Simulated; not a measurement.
# Zinc-blende CuI: how far can PBE be trusted?

Programs: an electronic-structure code.

```
property                                                     PBE     LDA  PBEsol  r²SCAN          reference  PBE less reference
-------------------------------------------------  -------------  ------  ------  ------  -----------------  ------------------
lattice parameter a (Å)                                    6.079   5.862   5.939   6.023             6.053*             +0.43 %
bulk modulus B0 (GPa)                                       39.0    56.8    49.4    43.8              36.6*              +6.6 %
cohesive energy (eV/atom)                                   2.56    3.34    2.94    2.77        2.67 ± 0.03          not scored
band gap (eV), at the measured cell, all with SOC  0.99 (direct)    0.79    0.87    1.49  3.12* (2.95–3.12)            -2.13 eV
high-frequency dielectric constant                          6.37    6.82    6.70    5.70              4.84*               +32 %
static dielectric constant                                  8.07    7.71    7.77    7.05                  –                   –
Born effective charge (magnitude) (e)                       1.11    0.96    1.00    1.04                  –                   –
zone-centre TO phonon frequency (cm⁻¹)                       123     156       –     130                132              -6.8 %
zone-centre LO phonon frequency (cm⁻¹)                       138     165       –     144                149              -7.4 %
elastic constant C11 (GPa)                                  50.9    71.1    62.3    55.9                  –                   –
elastic constant C44 (GPa)                                  21.7    26.8    24.1    22.8                  –                   –
polycrystal shear modulus (GPa)                             15.2    18.6    16.7    15.8                  –                   –
enthalpy of formation (eV/atom)                           -0.142  -0.109  -0.114  -0.192     -0.352 ± 0.01*      +0.210 eV/atom
```

PBE is well off the measurement for the band gap (-2.13 eV); high-frequency dielectric constant (+32 %); zone-centre TO phonon frequency (-6.8 %, at least halved by r²SCAN); zone-centre LO phonon frequency (-7.4 %, at least halved by r²SCAN); formation enthalpy (+0.210 eV/atom).  In between, or not called against an uncorrected reference: lattice constant a (+0.43 %), bulk modulus (+6.6 %). Where no measured value is used, PBE differs from r²SCAN by +14.5 % in the static dielectric constant; from r²SCAN by +6.7 % in the Born effective charge (magnitude); from r²SCAN by -8.9 % in the elastic constant C11; from r²SCAN by -4.8 % in the elastic constant C44; from r²SCAN by -3.8 % in the Voigt–Reuss–Hill shear modulus.

A star marks values at room or unstated temperature without corrections; heat and zero-point motion as a rule enlarge cells and lower moduli and gaps.

Low-temperature values still hold zero-point motion unless their source removed it.

Called good within 2.0 % for the zone-centre TO phonon frequency, 2.0 % for the zone-centre LO phonon frequency.

Called well off beyond 0.55 eV for the band gap, 25 % for the high-frequency dielectric constant, 5.0 % for the zone-centre TO phonon frequency, 5.0 % for the zone-centre LO phonon frequency, 0.132 eV/atom for the formation enthalpy (bounds picked here from the quality of each reference); against an uncorrected reference the lattice constant a is called beyond 0.5 % where a correction would as a rule widen the miss, else beyond 3 %; against an uncorrected reference the bulk modulus is called beyond 10 % where a correction would as a rule widen the miss, else beyond 20 %.

Not scored: cohesive energy (spin–orbit coupling left out).

Brackets give the range of the sources taken for a reference, where it is wide.

Free atoms are spin-polarised, in the lowest state found; at levels without +SOC their spin–orbit coupling is left out.

Spin–orbit coupling is included in the band gaps and left out of all other computed values; its size isn't shown.

Differences are worked out from the printed values.

The references are measured values: lattice constant a temperature unstated, bulk modulus temperature unstated, cohesive energy derived from tabulated measurements, band gap temperature unstated, high-frequency dielectric constant temperature unstated, zone-centre TO phonon frequency low temperature, zone-centre LO phonon frequency low temperature, formation enthalpy room temperature, unchecked.

Unless a row names a cell, each level is at its own relaxed cell.

Density-functional gaps are differences of (generalised) Kohn–Sham levels.

The program's density-functional and Hartree–Fock values are scalar-relativistic unless marked +SOC, with PAW data made under PBE.

References as tabulated in arXiv:2305.18931; Gopakumar et al. (2017), arXiv:1612.07068; Abedi et al. (2022), arXiv:2211.14644; Li et al. (2018), arXiv:1803.04771 and others. Worked out here from the CRC Handbook's enthalpies at 298 K, with a Debye model for the thermal and zero-point parts: CuI.
